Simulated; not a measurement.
**BH₃ (singlet): one geometry, many settings**

What do other methods and options give for BH₃ (singlet) at this geometry, and how long do they take?

Program: an electronic-structure code, Gaussian basis. Level of theory: the settings change from run to run. These are calculated values, not measurements.

20 further runs of the same task are left out: 4 for a known fault of the program, 8 that didn't finish, 8 set aside as unsound or not needed.

## (1) The geometry

The geometry is a PBE0/def2-TZVPD stationary point (not a proven minimum) of the parent state, kept for this charge and spin.

4 atoms, charge 0, spin multiplicity 1.

Atoms are counted from 1 here; the program's logs count them from 0.

Bond lengths: B1–H2 1.216 Å, B1–H3 1.216 Å, B1–H4 1.216 Å. Angles: H2–B1–H3 120.0°, H2–B1–H4 120.0°, H3–B1–H4 120.0°.

## (2) BCCD on RHF/6-31G*

File in.yaml:

```yaml
crystal:
  periodic: [false, false, false]
  atoms:
    - {symbol: B, position_ang: [0.000000, 0.000000, 0.000000]}
    - {symbol: H, position_ang: [1.215774, 0.014597, 0.003233]}
    - {symbol: H, position_ang: [-0.620523, 1.045595, -0.003567]}
    - {symbol: H, position_ang: [-0.595251, -1.060192, 0.000333]}
basis:
  gaussian: {orbitals: "6-31G*"}
magnetization: {spin_polarized: false}
correlation: {method: bccd, electrons: valence, diis_vectors: 1}
```

Started as:

```bash
$ dft run in.yaml --threads 1 --pin off --events-out ev --progress --plain --max-ram 2393MiB
```

Log:

```text
Functional definition: HF
  name "HF"
  cite "Fock, Z. Phys. 61, 126 (1930) doi:10.1007/BF01340294"
  parent pbe
  exchange = exact_x
  correlation = 0
235 factors; integrals over basis functions are off by at most 7.4e-4 eV
mean field evaluation 1: about -717.6811 eV, gradient 9.5e0 eV
mean field evaluation 2: about -717.6816 eV, gradient 9.5e0 eV
mean field evaluation 4: about -718.0790 eV, gradient 2.5e-1 eV
mean field evaluation 8: about -718.0793 eV, gradient 2.6e-4 eV
mean field -718.07933706 eV, -26.3889289053 hartree, gradient 1.0e-6 eV, S^2 0.000000; 0 other end points of the search recorded, 0 dependent functions left out
1 core orbitals not correlated: weight in the atoms' cores, before any rotation towards them, 1.000 or more for the frozen orbitals, at most 0.000 for the correlated occupied ones
reference -718.07933706 eV, -26.3889289053 hartree; 3, 3 occupied and 17, 17 virtual orbitals, 235 factors
second order -2.02722266 eV of doubles, -0.00000000 eV of singles
cycle   1  -2.41149402 eV  change   -3.8e-1 eV  update   4.2e-2
cycle   2  -2.54359339 eV  change   -1.3e-1 eV  update   1.3e-2
cycle   3  -2.55030797 eV  change   -6.7e-3 eV  update   2.6e-3
cycle   4  -2.55014358 eV  change    1.6e-4 eV  update   7.4e-4
cycle   5  -2.54969179 eV  change    4.5e-4 eV  update   2.3e-4
cycle   6  -2.54953118 eV  change    1.6e-4 eV  update   7.6e-5
cycle   7  -2.54946819 eV  change    6.3e-5 eV  update   2.5e-5
cycle   8  -2.54944785 eV  change    2.0e-5 eV  update   9.0e-6
cycle   9  -2.54944128 eV  change    6.6e-6 eV  update   3.6e-6
Total energy: -720.62877834 eV, -26.4826191442 hartree
```

Run time: 0.27 s. Hardware: 1 thread of Intel Xeon Platinum 8375C at 2.90GHz, shared host.

From the report: correlation -2.5494 eV; largest double amplitude 0.05.

## (3) NEVPT4(SD)(2,5)/STO-3G

Changes to in.yaml since step 2:

```diff
@@ -8,4 +8,4 @@
 basis:
-  gaussian: {orbitals: "6-31G*"}
-magnetization: {spin_polarized: false}
-correlation: {method: bccd, electrons: valence, diis_vectors: 1}
+  gaussian: {orbitals: STO-3G}
+correlation: {method: fic_nevpt4_sd, electrons: outside_noble_gas, active_space: {window: {electrons: 2, orbitals: 5}, states: [{multiplicity: 1, weights: [0.5, 1, 1]}, {multiplicity: 3, weights: [1]}]}}
+scf: {lower_state_search: off}
```

Same command.

Log (excerpt; [...] marks lines left out):

```text
Functional definition: HF
  name "HF"
  cite "Fock, Z. Phys. 61, 126 (1930) doi:10.1007/BF01340294"
  parent pbe
[...]
108 factors; integrals over basis functions are off by at most 3.8e-8 eV
[...]
mean field -709.26458666 eV, -26.0649928029 hartree, gradient 1.0e-6 eV, S^2 0.000000; 0 other end points of the search recorded, 0 dependent functions left out
reference -709.26458666 eV, -26.0649928029 hartree; 4, 4 occupied and 4, 4 virtual orbitals, 108 factors
state -709.41249756 eV, -26.0704284281 hartree
state -701.43068377 eV, -25.7771021818 hartree
state -689.26313744 eV, -25.3299531018 hartree
state -709.41249756 eV, -26.0704284281 hartree; corrected -710.67756561 eV, -26.1169188215 hartree
state -701.43068377 eV, -25.7771021818 hartree; corrected -703.31666672 eV, -25.8464107769 hartree
state -689.26313744 eV, -25.3299531018 hartree; corrected -692.06114804 eV, -25.4327780946 hartree
state -702.27228853 eV, -25.8080305861 hartree
state -702.27228853 eV, -25.8080305861 hartree; corrected -703.71926800 eV, -25.8612061008 hartree
Total energy: -701.26739016 eV, -25.7711012523 hartree
Checks for a lower state left out: stability, starts, cluster_reference, orbital_swaps, neighbouring_geometries, increment
```

Wall time 0.48 s (1 thread of Intel Xeon Platinum 8375C at 2.90GHz, shared host).

From the report: 11 determinants; active occupations (of the averaged states) 1.09, 0.88, 0.03, 0.00, 0.00.

## (4) MP2 on RHF/6-31G

File in.yaml:

```yaml
crystal:
  periodic: [false, false, false]
  atoms:
    - {symbol: B, position_ang: [0.000000, 0.000000, 0.000000]}
    - {symbol: H, position_ang: [1.215774, 0.014597, 0.003233]}
    - {symbol: H, position_ang: [-0.620523, 1.045595, -0.003567]}
    - {symbol: H, position_ang: [-0.595251, -1.060192, 0.000333]}
basis:
  gaussian: {orbitals: 6-31G}
magnetization: {spin_polarized: false}
correlation: {method: mp2, electrons: outside_noble_gas}
output: {forces: true}
```

The command is unchanged.

Log (excerpt; [...] marks lines left out):

```text
Functional definition: HF
  name "HF"
  cite "Fock, Z. Phys. 61, 126 (1930) doi:10.1007/BF01340294"
  parent pbe
[...]
222 factors; integrals over basis functions are off by at most 2.8e-4 eV
[...]
mean field -717.71518209 eV, -26.3755464570 hartree, gradient 1.6e-6 eV, S^2 0.000000; 0 other end points of the search recorded, 0 dependent functions left out
1 core orbitals not correlated: weight in the atoms' cores, before any rotation towards them, 1.000 or more for the frozen orbitals, at most 0.000 for the correlated occupied ones
reference -717.71518209 eV, -26.3755464570 hartree; 3, 3 occupied and 11, 11 virtual orbitals, 222 factors
second order -1.51656625 eV of doubles, -0.00000000 eV of singles
[...]
Total energy: -719.23174834 eV, -26.4312792386 hartree
Atom 0 at     0.000000     0.000000     0.000000 Å, force    -0.000005    -0.000000    -0.000000 eV/Å
Atom 1 at     1.215774     0.014597     0.003233 Å, force    -0.465161    -0.005585    -0.001237 eV/Å
Atom 2 at    -0.620523     1.045595    -0.003567 Å, force     0.237418    -0.400056     0.001365 eV/Å
Atom 3 at    -0.595251    -1.060192     0.000333 Å, force     0.227748     0.405641    -0.000128 eV/Å
Dipole moment:     0.000000     0.000000     0.000000 e Å
```

It took 0.12 s on 1 thread of Intel Xeon Platinum 8375C at 2.90GHz, shared host.

## (5) NEVPT2(4,6)/cc-pVDZ

Changes to in.yaml since step 4:

```diff
@@ -8,5 +8,3 @@
 basis:
-  gaussian: {orbitals: 6-31G}
-magnetization: {spin_polarized: false}
-correlation: {method: mp2, electrons: outside_noble_gas}
-output: {forces: true}
+  gaussian: {orbitals: cc-pVDZ}
+correlation: {method: sc_nevpt2, electrons: outside_noble_gas, active_space: {window: {electrons: 4, orbitals: 6}}}
```

Same command.

Log:

```text
Functional definition: HF
  name "HF"
  cite "Fock, Z. Phys. 61, 126 (1930) doi:10.1007/BF01340294"
  parent pbe
  exchange = exact_x
  correlation = 0
259 factors; integrals over basis functions are off by at most 1.2e-3 eV
mean field evaluation 1: about -717.7218 eV, gradient 9.3e0 eV
mean field evaluation 2: about -717.7216 eV, gradient 9.3e0 eV
mean field evaluation 4: about -718.1186 eV, gradient 1.7e-1 eV
mean field evaluation 8: about -718.1189 eV, gradient 1.2e-4 eV
mean field -718.11886074 eV, -26.3903813736 hartree, gradient 2.8e-6 eV, S^2 0.000000; 0 other end points of the search recorded, 0 dependent functions left out
reference -718.11886074 eV, -26.3903813736 hartree; 4, 4 occupied and 25, 25 virtual orbitals, 259 factors
state -719.27358743 eV, -26.4328167970 hartree
state -719.27358743 eV, -26.4328167970 hartree; corrected -720.75286446 eV, -26.4871792250 hartree
Total energy: -720.75286446 eV, -26.4871792250 hartree
```

Wall time 1.2 s (1 thread of Intel Xeon Platinum 8375C at 2.90GHz, shared host).

From the report: 61 determinants; active occupations 1.97, 1.97, 0.02, 0.02, 0.01, 0.01.

## (6) CCSDT(Q)/B on UHF/def2-mTZVP

Changes to in.yaml since step 5:

```diff
@@ -8,3 +8,5 @@
 basis:
-  gaussian: {orbitals: cc-pVDZ}
-correlation: {method: sc_nevpt2, electrons: outside_noble_gas, active_space: {window: {electrons: 4, orbitals: 6}}}
+  gaussian: {orbitals: def2-mTZVP}
+magnetization: {spin_polarized: true, initial_magnetization: 0}
+correlation: {method: ccsdt_q_b, electrons: outside_noble_gas}
+scf: {lower_state_search: off}
```

Launched as before.

Log:

```text
Functional definition: HF
  name "HF"
  cite "Fock, Z. Phys. 61, 126 (1930) doi:10.1007/BF01340294"
  parent pbe
  exchange = exact_x
  correlation = 0
these checks for a lower state are left out or cut short: stability, starts, cluster_reference, orbital_swaps, neighbouring_geometries, increment
492 factors; integrals over basis functions are off by at most 1.7e-7 eV
mean field evaluation 1: about -717.8032 eV, gradient 6.7e0 eV
mean field evaluation 2: about -717.7998 eV, gradient 6.6e0 eV
mean field evaluation 4: about -718.2133 eV, gradient 1.1e-1 eV
mean field evaluation 8: about -718.2133 eV, gradient 1.2e-4 eV
mean field -718.21329029 eV, -26.3938515957 hartree, gradient 3.8e-7 eV, S^2 0.000000; 0 other end points of the search recorded, 0 dependent functions left out
1 core orbitals not correlated: weight in the atoms' cores, before any rotation towards them, 1.000 or more for the frozen orbitals, at most 0.000 for the correlated occupied ones
reference -718.21329029 eV, -26.3938515957 hartree; 3, 3 occupied and 24, 24 virtual orbitals, 492 factors
second order -2.04916637 eV of doubles, -0.00000000 eV of singles
cycle   1  -2.41341298 eV  change   -3.6e-1 eV  update   4.6e-2
cycle   2  -2.60138432 eV  change   -1.9e-1 eV  update   1.7e-2
cycle   3  -2.61529760 eV  change   -1.4e-2 eV  update   3.8e-3
cycle   4  -2.61698391 eV  change   -1.7e-3 eV  update   1.5e-3
cycle   5  -2.61682049 eV  change    1.6e-4 eV  update   4.4e-4
cycle   6  -2.61681843 eV  change    2.1e-6 eV  update   1.2e-4
cycle   7  -2.61688456 eV  change   -6.6e-5 eV  update   3.9e-5
cycle   8  -2.61689035 eV  change   -5.8e-6 eV  update   8.4e-6
cycle   9  -2.61688563 eV  change    4.7e-6 eV  update   1.9e-6
cycle  10  -2.61688571 eV  change   -8.4e-8 eV  update   4.8e-7
perturbative correction 0.00010937 eV, 0.0000040191 hartree
Total energy: -720.83006663 eV, -26.4900163526 hartree
Checks for a lower state left out: stability, starts, cluster_reference, orbital_swaps, neighbouring_geometries, increment
```

It took 3.1 s on 1 thread of Intel Xeon Platinum 8375C at 2.90GHz, shared host.

From the report: ⟨S²⟩ of the determinant 0.000 (pure singlet: 0.00); correlation -2.6168 eV; T1 0.008; largest double amplitude 0.04.

## (7) CCSDT(Q) on RHF/aug-cc-pVDZ

File in.yaml:

```yaml
crystal:
  periodic: [false, false, false]
  atoms:
    - {symbol: B, position_ang: [0.000000, 0.000000, 0.000000]}
    - {symbol: H, position_ang: [1.215774, 0.014597, 0.003233]}
    - {symbol: H, position_ang: [-0.620523, 1.045595, -0.003567]}
    - {symbol: H, position_ang: [-0.595251, -1.060192, 0.000333]}
basis:
  gaussian: {orbitals: aug-cc-pVDZ}
magnetization: {spin_polarized: false}
correlation: {method: ccsdt_q, electrons: outside_noble_gas}
accuracy: high
output: {forces: true}
```

The command is unchanged.

Log (excerpt; [...] marks lines left out):

```text
Functional definition: HF
  name "HF"
  cite "Fock, Z. Phys. 61, 126 (1930) doi:10.1007/BF01340294"
  parent pbe
[...]
948 factors; integrals over basis functions are off by at most 3.1e-9 eV
[...]
mean field -718.13097417 eV, -26.3908265341 hartree, gradient 3.6e-8 eV, S^2 0.000000; 0 other end points of the search recorded, 0 dependent functions left out
1 core orbitals not correlated: weight in the atoms' cores, before any rotation towards them, 1.000 or more for the frozen orbitals, at most 0.000 for the correlated occupied ones
reference -718.13097417 eV, -26.3908265341 hartree; 3, 3 occupied and 46, 46 virtual orbitals, 948 factors
second order -2.60215015 eV of doubles, -0.00000000 eV of singles
cycle   1  -3.09799239 eV  change   -5.0e-1 eV  update   4.8e-2
[...]
cycle  18  -3.32587267 eV  change   3.8e-10 eV  update  3.0e-10
perturbative correction -0.00101784 eV, -0.0000374048 hartree
[...]
Total energy: -721.45786468 eV, -26.5130875053 hartree
Atom 0 at     0.000000     0.000000     0.000000 Å, force    -0.000005    -0.000000    -0.000000 eV/Å
Atom 1 at     1.215774     0.014597     0.003233 Å, force    -0.219242    -0.002632    -0.000583 eV/Å
Atom 2 at    -0.620523     1.045595    -0.003567 Å, force     0.111903    -0.188560     0.000643 eV/Å
Atom 3 at    -0.595251    -1.060192     0.000333 Å, force     0.107345     0.191193    -0.000060 eV/Å
Dipole moment:     0.000000     0.000000     0.000000 e Å
```

Wall time 85 s (1 thread of Intel Xeon Platinum 8375C at 2.90GHz, shared host); peak memory 1.5 GiB.

From the report: correlation -3.3269 eV; T1 0.005; largest double amplitude 0.03.

## (8) All runs side by side

Where basis and cores are those of an earlier RCCSDT(Q)/aug-cc-pVDZ run (-721.4579 eV), and the state is the same kind, the miss against it is given.

| level | correlated | functions | energy (eV) | from RCCSDT(Q) (meV) | time |
| --- | --- | --- | --- | --- | --- |
| BCCD on RHF/6-31G* | valence | 21 | -720.6288 |  | 0.27 s |
| NEVPT4(SD)(2,5)/STO-3G (mean of several states) | outside noble gas | 8 | -701.2674 |  | 0.48 s |
| MP2 on RHF/6-31G | outside noble gas | 15 | -719.2317 |  | 0.12 s |
| NEVPT2(4,6)/cc-pVDZ | outside noble gas | 29 | -720.7529 |  | 1.2 s |
| CCSDT(Q)/B on UHF/def2-mTZVP | outside noble gas | 28 | -720.8301 |  | 3.1 s |
| CCSDT(Q) on RHF/aug-cc-pVDZ | outside noble gas | 50 | -721.4579 | 0.0 | 85 s |

## (9) Results

| quantity | value |
| --- | --- |
| runs | 6 |
| quickest | MP2 on RHF/6-31G, 0.12 s |
| slowest | CCSDT(Q) on RHF/aug-cc-pVDZ, 85 s |

**Reading.** Total energies in different bases, with other cores or another treatment of relativity can't be set against each other. CCSDT(Q) on RHF/aug-cc-pVDZ took 709 times as long as MP2 on RHF/6-31G; the jobs differ in more than the method.
